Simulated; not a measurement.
# CH₃+ (triplet): inputs that go wrong at distance C1–H3 = 1.760 Å

2 inputs are run for CH₃+ (triplet) as typed; the log has to tell whether the result can be used and what must change.

Method: the settings change from run to run; program: unnamed code, Gaussian basis.

14 further runs of the same task are left out: 11 that didn't finish, 3 set aside as unsound or not needed.

### Step 1. The system

The geometry derives from a PBE0/def2-TZVP stationary point (not a proven minimum). One bond is set to the value named and the two fragments are kept rigid.

4 atoms, charge 1, spin multiplicity 3.

Atoms are counted from 1 here; the program's logs count them from 0.

Bond lengths: C1–H2 1.170 Å, C1–H4 1.170 Å. Angles: H2–C1–H4 71.5°.

### Step 2. Try 1

in.yaml reads:

```yaml
crystal:
  periodic: [false, false, false]
  atoms:
    - {symbol: C, position_ang: [0.000000, 0.000000, 0.017746]}
    - {symbol: H, position_ang: [0.000000, 1.291532, -1.777535]}
    - {symbol: H, position_ang: [0.000000, 0.000000, 3.343618]}
    - {symbol: H, position_ang: [0.000000, -1.291532, -1.777535]}
basis:
  gaussian: {orbitals: def2-SVP}
total_charge: 1
magnetization: {spin_polarized: false, initial_magnetization: 2}
correlation: {method: sc_nevpt2, electrons: valence, active_space: {window: {electrons: 4, orbitals: 5}, states: [{multiplicity: 3, weights: [1, 1, 1]}, {multiplicity: 5, weights: [1]}]}}
```

Run with:

```sh
$ dft run in.yaml --threads 1 --pin off --events-out ev --progress --plain --max-ram 2393MiB
```

Log:

```text
Functional definition: HF
  name "HF"
  cite "Fock, Z. Phys. 61, 126 (1930) doi:10.1007/BF01340294"
  parent pbe
  exchange = exact_x
  correlation = 0
485 factors; integrals over basis functions are off by at most 1.7e-7 eV
mean field evaluation 1: about -1046.3222 eV, gradient 2.2e1 eV
mean field evaluation 2: about -1046.3222 eV, gradient 2.2e1 eV
mean field evaluation 4: about -1050.9530 eV, gradient 1.3e1 eV
mean field evaluation 8: about -1052.2951 eV, gradient 1.3e0 eV
mean field evaluation 16: about -1052.4619 eV, gradient 1.3e-2 eV
mean field evaluation 32: about -1043.7933 eV, gradient 2.5e1 eV
mean field evaluation 64: about -1044.1594 eV, gradient 2.1e1 eV
mean field evaluation 96: about -1050.2566 eV, gradient 1.7e0 eV
mean field evaluation 128: about -1052.3653 eV, gradient 2.9e0 eV
mean field evaluation 160: about -1051.7771 eV, gradient 4.9e0 eV
mean field evaluation 192: about -1049.9807 eV, gradient 9.7e-7 eV
mean field -1052.98702722 eV, -38.6965595101 hartree, gradient 3.3e-6 eV, S^2 2.000000; 14 other end points of the search recorded, 0 dependent functions left out
reference -1052.46186858 eV, -38.6772602860 hartree; 5, 3 occupied and 24, 26 virtual orbitals, 485 factors
state -1055.08342716 eV, -38.7736007868 hartree
state -1054.74997027 eV, -38.7613464724 hartree
state -1054.70137816 eV, -38.7595607452 hartree
state -1055.08342716 eV, -38.7736007868 hartree; corrected -1056.51387936 eV, -38.8261689355 hartree
state -1054.74997027 eV, -38.7613464724 hartree; corrected -1056.21514066 eV, -38.8151904909 hartree
state -1054.70137816 eV, -38.7595607452 hartree; corrected -1056.18641061 eV, -38.8141346810 hartree
state -1054.74808323 eV, -38.7612771247 hartree
state -1054.74808323 eV, -38.7612771247 hartree; corrected -1056.20684774 eV, -38.8148857316 hartree
Total energy: -1056.28056959 eV, -38.8175949598 hartree
```

It took 1.7 s on 1 thread of Intel Xeon Platinum 8488C, shared host.

What is wrong: The run converged, which proves nothing about the input. The coordinates are scaled by the bohr-ångström factor. The shortest distance is 2.21 Å, against 1.17 Å in the geometry of step 1. Its energy belongs to another geometry. To mend it, restore the coordinates in ångström.

### Step 3. Try 2

in.yaml reads:

```yaml
crystal:
  periodic: [false, false, false]
  atoms:
    - {symbol: C, position_ang: [0.000000, 0.000000, 0.017746]}
    - {symbol: H, position_ang: [0.000000, 1.291532, -1.777535]}
    - {symbol: H, position_ang: [0.000000, 0.000000, 3.343618]}
    - {symbol: H, position_ang: [0.000000, -1.291532, -1.777535]}
basis:
  gaussian: {orbitals: cc-pVDZ}
total_charge: 1
magnetization: {spin_polarized: false, initial_magnetization: 2}
correlation: {method: ccsdt_q_b, electrons: valence}
accuracy: high
```

Same command.

Log:

```text
Functional definition: HF
  name "HF"
  cite "Fock, Z. Phys. 61, 126 (1930) doi:10.1007/BF01340294"
  parent pbe
  exchange = exact_x
  correlation = 0
522 factors; integrals over basis functions are off by at most 2.7e-9 eV
mean field evaluation 1: about -1047.6409 eV, gradient 2.2e1 eV
mean field evaluation 2: about -1047.6411 eV, gradient 2.2e1 eV
mean field evaluation 4: about -1052.1889 eV, gradient 1.3e1 eV
mean field evaluation 8: about -1053.5648 eV, gradient 1.2e0 eV
mean field evaluation 16: about -1053.7099 eV, gradient 1.0e-2 eV
mean field evaluation 32: about -1051.1494 eV, gradient 2.7e-1 eV
mean field evaluation 64: about -1051.3506 eV, gradient 2.7e-4 eV
mean field evaluation 96: about -1053.1881 eV, gradient 2.6e-1 eV
mean field evaluation 128: about -1052.8941 eV, gradient 1.5e0 eV
mean field evaluation 160: about -1053.1339 eV, gradient 2.6e0 eV
mean field evaluation 192: about -1053.7093 eV, gradient 1.3e-1 eV
mean field evaluation 224: about -1050.5264 eV, gradient 4.8e0 eV
mean field evaluation 256: about -1049.5963 eV, gradient 5.9e0 eV
mean field evaluation 288: about -1052.9300 eV, gradient 1.4e-1 eV
mean field evaluation 320: about -1050.8929 eV, gradient 1.2e1 eV
mean field evaluation 352: about -1049.9085 eV, gradient 1.6e0 eV
mean field evaluation 384: about -1049.0132 eV, gradient 2.4e-1 eV
mean field evaluation 416: about -1048.6004 eV, gradient 5.1e-4 eV
mean field evaluation 448: about -1047.5876 eV, gradient 3.1e-4 eV
mean field evaluation 480: about -1046.8441 eV, gradient 7.8e-3 eV
mean field evaluation 512: about -1046.4128 eV, gradient 5.1e0 eV
mean field evaluation 544: about -1051.1535 eV, gradient 5.6e-8 eV
mean field evaluation 576: about -1053.2776 eV, gradient 1.9e0 eV
mean field evaluation 608: about -1053.3379 eV, gradient 1.1e0 eV
mean field evaluation 640: about -1050.0324 eV, gradient 6.9e0 eV
mean field evaluation 672: about -1051.4559 eV, gradient 1.4e-1 eV
mean field evaluation 704: about -1049.0160 eV, gradient 1.0e-1 eV
mean field evaluation 736: about -1050.0106 eV, gradient 1.1e0 eV
mean field evaluation 768: about -1048.5884 eV, gradient 9.3e-1 eV
mean field evaluation 800: about -1052.9292 eV, gradient 2.0e-1 eV
mean field evaluation 832: about -1048.4374 eV, gradient 1.7e1 eV
mean field evaluation 864: about -1050.2570 eV, gradient 2.5e-1 eV
mean field evaluation 896: about -1053.1885 eV, gradient 1.2e-3 eV
mean field evaluation 928: about -1042.2550 eV, gradient 1.1e1 eV
mean field evaluation 960: about -1053.7144 eV, gradient 8.4e-2 eV
mean field evaluation 992: about -1053.1776 eV, gradient 1.1e0 eV
mean field evaluation 1024: about -1048.1341 eV, gradient 2.4e0 eV
mean field evaluation 1056: about -1050.3127 eV, gradient 4.9e-5 eV
mean field evaluation 1088: about -1049.5932 eV, gradient 3.7e-1 eV
mean field -1054.24091731 eV, -38.7426391210 hartree, gradient 2.5e-8 eV, S^2 2.000000; 16 other end points of the search recorded, 0 dependent functions left out
mean field evaluation 1120: about -1052.8686 eV, gradient 6.2e0 eV
mean field evaluation 1152: about -1053.8945 eV, gradient 1.3e1 eV
mean field evaluation 1184: about -1056.0220 eV, gradient 6.4e-1 eV
mean field evaluation 1216: about -1054.4191 eV, gradient 5.9e0 eV
mean field evaluation 1248: about -1055.9033 eV, gradient 6.8e-2 eV
mean field evaluation 1280: about -1055.9305 eV, gradient 2.5e-1 eV
mean field evaluation 1312: about -1055.3888 eV, gradient 2.4e0 eV
mean field evaluation 1344: about -1056.1532 eV, gradient 4.3e-1 eV
mean field evaluation 1376: about -1056.1521 eV, gradient 1.1e-1 eV
mean field evaluation 1408: about -1053.3723 eV, gradient 6.3e-1 eV
mean field evaluation 1440: about -1053.7076 eV, gradient 2.1e-1 eV
mean field evaluation 1472: about -1052.9291 eV, gradient 1.8e-1 eV
determinant -1054.24091731 eV, -38.7426391210 hartree, with singles and doubles -1058.43197043 eV, -38.8966574823 hartree
determinant -1053.70985641 eV, -38.7231229930 hartree, with singles and doubles -1058.32413742 eV, -38.8926946925 hartree
determinant -1053.59724030 eV, -38.7189844272 hartree, with singles and doubles -1058.37919912 eV, -38.8947181724 hartree
determinant -1053.18845687 eV, -38.7039619131 hartree, with singles and doubles -1057.91362758 eV, -38.8776087341 hartree
determinant -1052.93119112 eV, -38.6945075714 hartree, with singles and doubles -1058.10054102 eV, -38.8844776763 hartree
determinant -1051.99720931 eV, -38.6601843729 hartree, with singles and doubles -1056.95022929 eV, -38.8422045000 hartree
determinant -1051.45691747 eV, -38.6403290138 hartree, with singles and doubles -1056.09045304 eV, -38.8106083054 hartree
determinant -1051.35056231 eV, -38.6364205338 hartree, with singles and doubles -1056.69864768 eV, -38.8329590464 hartree
determinant -1051.15348574 eV, -38.6291781035 hartree, with singles and doubles -1057.12638042 eV, -38.8486779345 hartree
determinant -1054.24091731 eV, -38.7426391210 hartree, with singles and doubles -1058.45720445 eV, -38.8975848153 hartree
determinant -1053.70985641 eV, -38.7231229930 hartree, with singles and doubles -1058.33271545 eV, -38.8930099289 hartree
determinant -1053.59724030 eV, -38.7189844272 hartree, with singles and doubles -1058.38902689 eV, -38.8950793362 hartree
determinant -1053.18845687 eV, -38.7039619131 hartree, with singles and doubles -1057.97664632 eV, -38.8799246299 hartree
determinant -1052.93119112 eV, -38.6945075714 hartree, with singles and doubles -1058.08957827 eV, -38.8840748027 hartree
mean field evaluation 1504: about -1053.7099 eV, gradient 3.1e-8 eV
unrestricted determinant -1056.15732360 eV, -38.8130657530 hartree, S^2 3.0338
1 core orbitals not correlated: weight in the atoms' cores, before any rotation towards them, 1.000 or more for the frozen orbitals, at most 0.000 for the correlated occupied ones
reference -1053.59724030 eV, -38.7189844272 hartree; 4, 2 occupied and 24, 26 virtual orbitals, 522 factors
second order -3.29629976 eV of doubles, -0.12558952 eV of singles
cycle   1  -4.05501075 eV  change   -6.9e-1 eV  update   1.2e-1
cycle   2  -4.85246411 eV  change   -8.0e-1 eV  update   8.2e-2
cycle   3  -5.02920490 eV  change   -1.8e-1 eV  update   3.8e-2
cycle   4  -5.09066411 eV  change   -6.1e-2 eV  update   2.1e-2
cycle   5  -5.12739815 eV  change   -3.7e-2 eV  update   1.3e-2
cycle   6  -5.13448413 eV  change   -7.1e-3 eV  update   9.1e-3
cycle   7  -5.12546443 eV  change    9.0e-3 eV  update   7.3e-3
cycle   8  -5.13371706 eV  change   -8.3e-3 eV  update   6.6e-3
cycle   9  -5.14674233 eV  change   -1.3e-2 eV  update   5.6e-3
cycle  10  -5.13922235 eV  change    7.5e-3 eV  update   5.0e-3
cycle  11  -5.14744841 eV  change   -8.2e-3 eV  update   4.3e-3
cycle  12  -5.14957866 eV  change   -2.1e-3 eV  update   3.5e-3
cycle  13  -5.15606081 eV  change   -6.5e-3 eV  update   2.6e-3
cycle  14  -5.15658474 eV  change   -5.2e-4 eV  update   2.1e-3
cycle  15  -5.15825105 eV  change   -1.7e-3 eV  update   1.7e-3
cycle  16  -5.16076987 eV  change   -2.5e-3 eV  update   1.1e-3
cycle  17  -5.16123762 eV  change   -4.7e-4 eV  update   7.6e-4
cycle  18  -5.16068559 eV  change    5.5e-4 eV  update   5.0e-4
cycle  19  -5.16071594 eV  change   -3.0e-5 eV  update   3.8e-4
cycle  20  -5.16016473 eV  change    5.5e-4 eV  update   2.9e-4
cycle  21  -5.16055196 eV  change   -3.9e-4 eV  update   2.1e-4
cycle  22  -5.16076990 eV  change   -2.2e-4 eV  update   1.4e-4
cycle  23  -5.16078754 eV  change   -1.8e-5 eV  update   8.8e-5
cycle  24  -5.16076945 eV  change    1.8e-5 eV  update   5.2e-5
cycle  25  -5.16064774 eV  change    1.2e-4 eV  update   3.1e-5
cycle  26  -5.16063089 eV  change    1.7e-5 eV  update   2.0e-5
cycle  27  -5.16063346 eV  change   -2.6e-6 eV  update   1.1e-5
cycle  28  -5.16063931 eV  change   -5.9e-6 eV  update   8.0e-6
cycle  29  -5.16063745 eV  change    1.9e-6 eV  update   6.4e-6
cycle  30  -5.16063684 eV  change    6.1e-7 eV  update   5.3e-6
cycle  31  -5.16063402 eV  change    2.8e-6 eV  update   4.3e-6
cycle  32  -5.16063730 eV  change   -3.3e-6 eV  update   2.7e-6
cycle  33  -5.16063900 eV  change   -1.7e-6 eV  update   1.7e-6
cycle  34  -5.16063883 eV  change    1.7e-7 eV  update   1.2e-6
cycle  35  -5.16063827 eV  change    5.6e-7 eV  update   8.9e-7
cycle  36  -5.16063745 eV  change    8.2e-7 eV  update   6.1e-7
cycle  37  -5.16063740 eV  change    5.5e-8 eV  update   4.3e-7
cycle  38  -5.16063730 eV  change    9.6e-8 eV  update   2.8e-7
cycle  39  -5.16063722 eV  change    8.1e-8 eV  update   1.8e-7
cycle  40  -5.16063728 eV  change   -5.4e-8 eV  update   1.3e-7
cycle  41  -5.16063732 eV  change   -4.3e-8 eV  update   1.2e-7
cycle  42  -5.16063725 eV  change    6.4e-8 eV  update   1.1e-7
cycle  43  -5.16063726 eV  change   -1.6e-9 eV  update   9.1e-8
cycle  44  -5.16063722 eV  change    3.7e-8 eV  update   6.8e-8
cycle  45  -5.16063724 eV  change   -2.4e-8 eV  update   5.1e-8
cycle  46  -5.16063725 eV  change   -1.0e-8 eV  update   3.6e-8
cycle  47  -5.16063725 eV  change    1.7e-9 eV  update   2.3e-8
cycle  48  -5.16063725 eV  change    4.8e-9 eV  update   1.7e-8
cycle  49  -5.16063723 eV  change    1.6e-8 eV  update   1.4e-8
cycle  50  -5.16063723 eV  change    4.2e-9 eV  update   1.0e-8
cycle  51  -5.16063722 eV  change    1.3e-9 eV  update   7.5e-9
cycle  52  -5.16063723 eV  change   -2.4e-9 eV  update   5.8e-9
cycle  53  -5.16063723 eV  change   -2.8e-9 eV  update   4.3e-9
cycle  54  -5.16063723 eV  change   -2.6e-9 eV  update   2.9e-9
cycle  55  -5.16063723 eV  change  -9.0e-10 eV  update   2.1e-9
cycle  56  -5.16063723 eV  change  -6.0e-10 eV  update   1.5e-9
cycle  57  -5.16063723 eV  change  -2.5e-10 eV  update   1.0e-9
cycle  58  -5.16063723 eV  change  -1.2e-10 eV  update  6.4e-10
perturbative correction -0.02122259 eV, -0.0007799158 hartree
WARN: these amplitudes may be one of several solutions (largest doubles amplitude 0.27, level shift 0.30 eV)
Total energy: -1058.77910013 eV, -38.9094142634 hartree
```

Run time: 9 s. Hardware: 1 thread of Intel Xeon Platinum 8488C, shared host.

Diagnosis: The run converged, which proves nothing about the input. The coordinates are scaled by the bohr-ångström factor. The shortest distance is 2.21 Å, against 1.17 Å in the geometry of step 1. Its energy belongs to another geometry. To mend it, restore the coordinates in ångström.

### Step 4. Summary

| try | level | ended | cause | time |
| --- | --- | --- | --- | --- |
| 1 | NEVPT2(4,5)/def2-SVP | converged | the coordinates are scaled by the bohr-ångström factor | 1.7 s |
| 2 | CCSDT(Q)/B on ROHF/cc-pVDZ | converged | the coordinates are scaled by the bohr-ångström factor | 9 s |

2 converged. The input that converges on a wrong geometry or spin is the dangerous one: no error points at it, so geometry and ⟨S²⟩ have to be checked.
